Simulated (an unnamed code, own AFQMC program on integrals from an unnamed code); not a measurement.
# AlBH2 (singlet): AFQMC on the coupled-cluster ladder at angle Al2–B1–H3 = 108.7°, cc-pVDZ, part 2 of 2

unnamed code, Gaussian basis, and an in-house AFQMC program on its integrals; all values are calculated; cc-pVDZ, frozen cores. The steps go on from the part before.

## (14) CCSD(T) on UHF

The input, in.yaml:

```yaml
crystal:
  periodic: [false, false, false]
  atoms:
    - {symbol: B, position_ang: [0.000000, -0.625161, 1.319652]}
    - {symbol: Al, position_ang: [0.000000, 0.258293, -0.535677]}
    - {symbol: H, position_ang: [0.000000, 0.233651, 2.153716]}
    - {symbol: H, position_ang: [0.000000, -0.442531, -1.968566]}
basis:
  gaussian: {orbitals: cc-pVDZ}
magnetization: {spin_polarized: true, initial_magnetization: 0}
correlation: {method: ccsd_t, electrons: outside_noble_gas, hamiltonian_folder: ham}
```

Started as:

```sh
dft run in.yaml --threads 1 --pin off --events-out ev --progress --plain --max-ram 1382MiB
```

Standard output, shortened:

```text
Functional definition: HF
  name "HF"
  cite "Fock, Z. Phys. 61, 126 (1930) doi:10.1007/BF01340294"
  parent pbe
[...]
401 factors; integrals over basis functions are off by at most 9.5e-4 eV
[...]
mean field -7282.53972531 eV, -267.6283986223 hartree, gradient 2.2e-6 eV, S^2 0.801920; 19 other end points of the search recorded, 0 dependent functions left out
determinant -7282.53972531 eV, -267.6283986223 hartree, with singles and doubles -7286.55853680 eV, -267.7760872206 hartree
determinant -7281.83695937 eV, -267.6025724505 hartree, with singles and doubles -7285.99792225 eV, -267.7554850161 hartree
determinant -7279.86259462 eV, -267.5300158841 hartree, with singles and doubles -7284.03084314 eV, -267.6831961919 hartree
determinant -7279.73605526 eV, -267.5253656485 hartree, with singles and doubles -7283.62037183 eV, -267.6681116494 hartree
determinant -7279.47325482 eV, -267.5157079106 hartree, with singles and doubles -7284.84717938 eV, -267.7131959956 hartree
determinant -7279.33633585 eV, -267.5106762311 hartree, with singles and doubles -7284.18341666 eV, -267.6888031653 hartree
determinant -7281.80829039 eV, -267.6015188849 hartree, with singles and doubles -7286.66982434 eV, -267.7801769621 hartree
6 core orbitals not correlated: weight in the atoms' cores, before any rotation towards them, 1.000 or more for the frozen orbitals, at most 0.000 for the correlated occupied ones
reference -7282.53972531 eV, -267.6283986223 hartree; 4, 4 occupied and 32, 32 virtual orbitals, 401 factors
second order -2.90220781 eV of doubles, -0.00000000 eV of singles
cycle   1  -4.01994902 eV  change   -1.1e-3 eV  update   9.4e-3
[...]
cycle  13  -4.07802685 eV  change    5.0e-6 eV  update   5.9e-6
perturbative correction -0.18608052 eV, -0.0068383329 hartree
Total energy: -7286.80383268 eV, -267.7851016778 hartree
```

Wall time 3.7 s (1 thread of Intel Xeon Platinum 8488C (Sapphire Rapids), shared host).

From the report: ⟨S²⟩ of the determinant 0.802 (pure singlet: 0.00); correlation -4.2641 eV; T1 0.089; largest double amplitude 0.24. The determinant is far from a pure spin state, so its energy mixes those of several spin states (harmless only where they are near-degenerate, as at dissociation).

This run also writes the integrals to the folder ham.

## (15) CCSDT(Q) on UHF

in.yaml, as its differences from that of step 14:

```diff
@@ -10,2 +10,2 @@
 magnetization: {spin_polarized: true, initial_magnetization: 0}
-correlation: {method: ccsd_t, electrons: outside_noble_gas, hamiltonian_folder: ham}
+correlation: {method: ccsdt_q, electrons: outside_noble_gas}
```

The command is unchanged.

Standard output, shortened:

```text
Functional definition: HF
  name "HF"
  cite "Fock, Z. Phys. 61, 126 (1930) doi:10.1007/BF01340294"
  parent pbe
[...]
781 factors; integrals over basis functions are off by at most 1.4e-7 eV
[...]
mean field -7282.53975426 eV, -267.6283996861 hartree, gradient 1.6e-6 eV, S^2 0.801921; 19 other end points of the search recorded, 0 dependent functions left out
determinant -7282.53975426 eV, -267.6283996861 hartree, with singles and doubles -7286.55855830 eV, -267.7760880108 hartree
determinant -7281.83699211 eV, -267.6025736538 hartree, with singles and doubles -7285.99794990 eV, -267.7554860320 hartree
determinant -7279.86263155 eV, -267.5300172415 hartree, with singles and doubles -7284.03086842 eV, -267.6831971210 hartree
determinant -7279.73609161 eV, -267.5253669845 hartree, with singles and doubles -7283.62040359 eV, -267.6681128168 hartree
determinant -7279.47328395 eV, -267.5157089811 hartree, with singles and doubles -7284.84722463 eV, -267.7131976582 hartree
determinant -7279.33636535 eV, -267.5106773153 hartree, with singles and doubles -7284.18346589 eV, -267.6888049745 hartree
determinant -7281.80831317 eV, -267.6015197219 hartree, with singles and doubles -7286.66985049 eV, -267.7801779233 hartree
6 core orbitals not correlated: weight in the atoms' cores, before any rotation towards them, 1.000 or more for the frozen orbitals, at most 0.000 for the correlated occupied ones
reference -7282.53975426 eV, -267.6283996861 hartree; 4, 4 occupied and 32, 32 virtual orbitals, 781 factors
second order -2.90223481 eV of doubles, -0.00000000 eV of singles
cycle   1  -3.53361268 eV  change   -6.3e-1 eV  update   8.1e-2
[...]
cycle  32  -4.37587719 eV  change   -7.5e-8 eV  update   1.0e-7
perturbative correction -0.02409382 eV, -0.0008854316 hartree
Total energy: -7286.93972527 eV, -267.7900956384 hartree
```

It took 13 s on 1 thread of Intel Xeon Platinum 8488C (Sapphire Rapids), shared host.

From the report: ⟨S²⟩ of the determinant 0.802 (pure singlet: 0.00); correlation -4.4000 eV; T1 0.127; largest double amplitude 0.39. The determinant is far from a pure spin state, so its energy mixes those of several spin states (harmless only where they are near-degenerate, as at dissociation).

## (16) Phaseless AFQMC, CISD trial on UHF

It reads the integrals that the CCSD(T) run on this determinant wrote.

Started as:

```sh
afqmc ham --method phaseless --trial cisd --walkers 70 --populations 1 --least-time 40 --time-step 0.005 --steps-per-block 50 --equilibration-blocks 28 --max-blocks 300 --target-error 0.00034 --factor-cut 1e-05 --start spin_pure --seed 5015 --release-times 0.24,0.51,0.99,1.62,2.4 --release-step 0.03 --release-every 4 --taylor-order 6
```

Standard output:

```text
orbitals 36  electrons 4 4  factors 273 of 401
reference energy -267.62839862 Eh
CCSD correlation -0.14986439 Eh in 17 cycles, weight of the determinant in the CISD state 0.7244
energy of the start -267.746754 Eh
 block  time / (1/Eh)  mean weight  energy / Eh
     1     0.250  0.9987  -267.758825
     2     0.500  1.0009  -267.764463
     3     0.750  1.0005  -267.773131
     4     1.000  1.0004  -267.775358
     5     1.250  1.0013  -267.783193
     6     1.500  1.0005  -267.786985
     7     1.750  1.0008  -267.784308
     8     2.000  1.0011  -267.783254
     9     2.250  1.0016  -267.781445
    10     2.500  0.9986  -267.783551
    17     4.250  0.9991  -267.787875
    25     6.250  1.0017  -267.779138
    33     8.250  1.0003  -267.790105
    41    10.250  0.9985  -267.789062
    49    12.250  0.9998  -267.790935
    57    14.250  1.0005  -267.788474
    65    16.250  0.9991  -267.786758
    73    18.250  1.0007  -267.787884
    81    20.250  1.0009  -267.790559
    89    22.250  1.0004  -267.783332
    97    24.250  1.0011  -267.786836
   105    26.250  0.9992  -267.789722
   113    28.250  1.0006  -267.786696
   121    30.250  0.9984  -267.787243
   129    32.250  1.0011  -267.782782
   137    34.250  0.9988  -267.790407
   145    36.250  1.0007  -267.794362
   153    38.250  0.9993  -267.789844
   161    40.250  0.9993  -267.797908
   169    42.250  1.0005  -267.780186
   177    44.250  1.0003  -267.801386
   185    46.250  0.9994  -267.797175
   193    48.250  1.0008  -267.789545
   201    50.250  1.0002  -267.779938
   209    52.250  0.9990  -267.784979
   217    54.250  0.9994  -267.785607
   225    56.250  1.0014  -267.788705
   233    58.250  0.9998  -267.780424
   241    60.250  1.0021  -267.787469
   249    62.250  1.0013  -267.785527
   257    64.250  1.0008  -267.784451
   265    66.250  1.0010  -267.792428
   273    68.250  1.0010  -267.791316
   281    70.250  0.9998  -267.791193
   289    72.250  0.9969  -267.794845
   297    74.250  1.0007  -267.785001
   305    76.250  0.9996  -267.787240
   313    78.250  1.0016  -267.787179
   321    80.250  0.9997  -267.786773
blocks merged  error / Eh  count
     1  0.000295  300
     2  0.000393  150
     4  0.000510  75
     8  0.000648  37
    16  0.000695  18
    32  0.000900  9
released: time / (1/Eh)  energy / Eh  error  mean overlap
  0.24  -267.789727  0.000764  1.0058
  0.51  -267.790186  0.000666  0.9969
  0.99  -267.789954  0.000621  1.0044
  1.62  -267.789013  0.000666  1.0102
  2.40  -267.790049  0.000707  0.9994
energy -267.789099 +/- 0.000695 Eh
```

Energy -7286.9126 ± 0.0189 eV. Caveats: constraint bias not in the error; error above the target. The error still grows with block length (0.0176 to 0.0245 eV), so the bar may be too small.

## (17) Free-projection AFQMC, CID trial on UHF (settings varied)

It reads the integrals that the CCSD(T) run on this determinant wrote.

Started as:

```sh
afqmc ham --method free --trial cid --walkers 50 --time-step 0.08 --max-blocks 120 --target-error 0.00068 --factor-cut 1e-05 --seed 9155 --times 0.0,0.16,0.4,0.8,1.2 --taylor-order 4
```

Standard output:

```text
orbitals 36  electrons 4 4  factors 273 of 401
reference energy -267.62839862 Eh
CCSD correlation -0.14986439 Eh in 17 cycles, weight of the determinant in the CISD state 0.7244
repeat  energy at the last time / Eh  error
    10  -267.784395  0.002079
    20  -267.784758  0.001312
    30  -267.785453  0.001003
    40  -267.785054  0.000853
    50  -267.784884  0.000703
    60  -267.785029  0.000688
time / (1/Eh)  energy / Eh  error  mean overlap
  0.00  -267.778668  0.000361  1.2260
  0.16  -267.781010  0.000374  1.2286
  0.40  -267.783535  0.000425  1.2255
  0.80  -267.784710  0.000601  1.2195
  1.20  -267.785009  0.000677  1.2246
energy -267.785009 +/- 0.000677 Eh
```

Hardware: 1 thread of Intel Xeon Platinum 8488C (Sapphire Rapids), shared host.

Energy -7286.8013 ± 0.0184 eV. Caveats: remainder of the start not in the error; start is not spin pure.

## (18) Phaseless AFQMC, CISD trial on UHF (settings varied)

It reads the integrals that the CCSD(T) run on this determinant wrote.

Started as:

```sh
afqmc ham --method phaseless --trial cisd --walkers 160 --populations 1 --least-time 40 --time-step 0.02 --steps-per-block 10 --equilibration-blocks 15 --max-blocks 200 --target-error 0.00068 --factor-cut 1e-05 --start determinant --seed 2237 --taylor-order 6
```

Standard output:

```text
orbitals 36  electrons 4 4  factors 273 of 401
reference energy -267.62839862 Eh
CCSD correlation -0.14986439 Eh in 17 cycles, weight of the determinant in the CISD state 0.7244
energy of the start -267.778263 Eh
 block  time / (1/Eh)  mean weight  energy / Eh
     1     0.200  1.0001  -267.776865
     2     0.400  0.9984  -267.776755
     3     0.600  0.9951  -267.777564
     4     0.800  0.9996  -267.777738
     5     1.000  1.0005  -267.778295
     6     1.200  1.0013  -267.779105
     7     1.400  0.9986  -267.779550
     8     1.600  0.9962  -267.779546
     9     1.800  0.9978  -267.780327
    10     2.000  0.9967  -267.780730
    11     2.200  1.0004  -267.780409
    16     3.200  0.9969  -267.781403
    21     4.200  0.9992  -267.781862
    26     5.200  0.9943  -267.782798
    31     6.200  0.9955  -267.781944
    36     7.200  0.9984  -267.782982
    41     8.200  0.9980  -267.782002
    46     9.200  1.0033  -267.785242
    51    10.200  1.0012  -267.786270
    56    11.200  0.9977  -267.782920
    61    12.200  1.0002  -267.783925
    66    13.200  1.0023  -267.784693
    71    14.200  0.9989  -267.781226
    76    15.200  1.0027  -267.784836
    81    16.200  1.0029  -267.784819
    86    17.200  0.9954  -267.783766
    91    18.200  1.0019  -267.785736
    96    19.200  0.9973  -267.790843
   101    20.200  1.0000  -267.785581
   106    21.200  0.9970  -267.784567
   111    22.200  0.9956  -267.785365
   116    23.200  0.9999  -267.784897
   121    24.200  0.9961  -267.786745
   126    25.200  0.9996  -267.784120
   131    26.200  0.9993  -267.790416
   136    27.200  1.0002  -267.785809
   141    28.200  0.9975  -267.788508
   146    29.200  1.0018  -267.786272
   151    30.200  0.9996  -267.787567
   156    31.200  1.0056  -267.784350
   161    32.200  0.9957  -267.782641
   166    33.200  0.9995  -267.787192
   171    34.200  0.9994  -267.789840
   176    35.200  1.0005  -267.790546
   181    36.200  1.0014  -267.783411
   186    37.200  0.9978  -267.791054
   191    38.200  1.0002  -267.787994
   196    39.200  1.0039  -267.796395
   201    40.200  1.0044  -267.788501
   206    41.200  1.0019  -267.794120
   211    42.200  0.9982  -267.788923
blocks merged  error / Eh  count
     1  0.000205  200
     2  0.000272  100
     4  0.000364  50
     8  0.000480  25
    16  0.000630  12
energy -267.786034 +/- 0.000480 Eh
```

Energy -7286.8292 ± 0.0131 eV. The run doesn't count as converged. Caveats: constraint bias not in the error; error not settled; halves of the run differ. The error still grows with block length (0.0099 to 0.0171 eV), so the bar may be too small.

## (19) AFQMC on the ladder

On the RHF determinant, counted from CCSDT(Q) (a yardstick, not exact):

```
                                                  level  energy (eV)  from CCSDT(Q) (kJ/mol)  statistical error (kJ/mol)
                                                     HF   -7281.8083                  +494.9                                     
                                                    MP2   -7285.5765                  +131.3                                     
                                                   CCSD   -7286.6696                   +25.8                                     
                                                CCSD(T)   -7286.8804                    +5.5                                     
                                               CCSDT(Q)   -7286.9374                     0.0                                     
    Phaseless AFQMC, CISD trial, step 0.005, 70 walkers   -7286.9088                    +2.8                         1.2
Free-projection AFQMC, CID trial, step 0.08, 50 walkers   -7286.8648                    +7.0                         1.1
    Phaseless AFQMC, CISD trial, step 0.02, 160 walkers   -7286.8984                    +3.8                         0.7
```

On the UHF determinant, counted from CCSDT(Q) (a yardstick, not exact):

```
                                                  level  energy (eV)  from CCSDT(Q) (kJ/mol)  statistical error (kJ/mol)
                                                     HF   -7282.5397                  +424.5                                   
                                                    MP2   -7285.4419                  +144.5                                   
                                                   CCSD   -7286.6178                   +31.1                                   
                                                CCSD(T)   -7286.8038                   +13.1                                   
                                               CCSDT(Q)   -7286.9397                     0.0                                   
    Phaseless AFQMC, CISD trial, step 0.005, 70 walkers   -7286.9126                    +2.6                         1.8
Free-projection AFQMC, CID trial, step 0.08, 50 walkers   -7286.8013                   +13.4                         1.8
```

The functionals' totals stand on their own zeros and serve differences with other points: PBE -7296.276 eV; r2SCAN -7300.006 eV; PBE0 -7297.051 eV; B3LYP -7302.041 eV; wB97M-V -7300.129 eV; B2PLYP -7296.933 eV.

## (20) Outcome

The summary covers parts 1 to 2.

| quantity | value |
| --- | --- |
| CCSD(T) on RHF from CCSDT(Q) | +5.5 kJ/mol |
| Phaseless AFQMC, CISD trial on RHF from CCSDT(Q) | +2.8 ± 1.2 kJ/mol |
| CCSD(T) on UHF from CCSDT(Q) | +13.1 kJ/mol |
| Phaseless AFQMC, CISD trial on UHF from CCSDT(Q) | +2.6 ± 1.8 kJ/mol |

In words: On RHF the phaseless walk with the CISD trial lies +2.8 kJ/mol from CCSDT(Q), within three error bars. On UHF the phaseless walk with the CISD trial lies +2.6 kJ/mol from CCSDT(Q), within three error bars. Error bars are statistical and leave out the constraint, the time step and what remains of the start.
